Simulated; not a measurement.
## CdCl2 (R-3m, No. 166)

Calculation: r²SCAN+SOC (PAW).

Numerical settings: plane-wave cutoff 560 eV, 10×10×10 k mesh, Fermi–Dirac smearing 0.01 eV, PAW data made under PBE.

Cell (measured lattice):

```
CELL_PARAMETERS angstrom
      1.92500     1.11140     5.82000
     -1.92500     1.11140     5.82000
      0.00000    -2.22280     5.82000
ATOMIC_POSITIONS crystal
  Cd 0.00000 0.00000 0.00000
  Cl 0.25000 0.25000 0.25000
  Cl 0.75000 0.75000 0.75000
```

```json
{
 "band_gap": "4.04 eV (indirect)",
 "smallest_direct_gap_on_the_k_points_sampled": "4.25 eV"
}
```

Measured, for comparison: band gap 5.7 eV (temperature not stated, no zero-point or thermal correction, compiled measured gap; kind and temperature not stated; as tabulated in Kothakonda et al. (2022), arXiv:2208.02841). Computed (rounded) less measured: band gap -1.66 eV.

Note: cell and atoms aren't relaxed at this level (largest force component 0.20 eV/Å).

Static lattice: no zero-point or thermal effects.

The program is a code for electronic structure.
